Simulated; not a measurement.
TiB₂ in space group P6/mmm (No. 191; Ti on 1a, B on 2d), PBEsol in a plane-wave PAW code, all energies at zero smearing, with the estimated change up to a 700 eV cutoff added, with one set of potentials and settings (totals compare only within such a set). Cell of 3 atoms (1 Ti, 2 B): -2782.635 eV.

```tsv
element	reference phase	E (eV/atom)
Ti	P6/mmm, 3 atoms in the cell	-2473.9163
B	R-3m, 12 atoms in the cell	-152.6704
```

Formation energy per atom, worked out: (-2782.635 − 1×(-2473.9163) − 2×(-152.6704))/3 = -1.126 eV/atom (-109 kJ per mol of atoms), at 0 K, without zero-point energy or fitted corrections.

Measured, for comparison: ΔH_f (eV/atom) -1.09 [room temperature; 298 K; as given in Amanda Wang, Ryan Kingsbury, Matthew McDermott et al., Scientific Reports (2021), doi:10.1038/s41598-021-94550-5] against -1.13. The calculation is for a static lattice.

Symmetry was held in the PBEsol relaxation. No spin polarisation was allowed. The references are the lowest solids computed at this level, not always the standard phases.

Potentials: the earlier of the program's two PAW sets. The files were generated under PBE; for other functionals the program regenerates the frozen cores, and for LDA and PBEsol the local potential too.
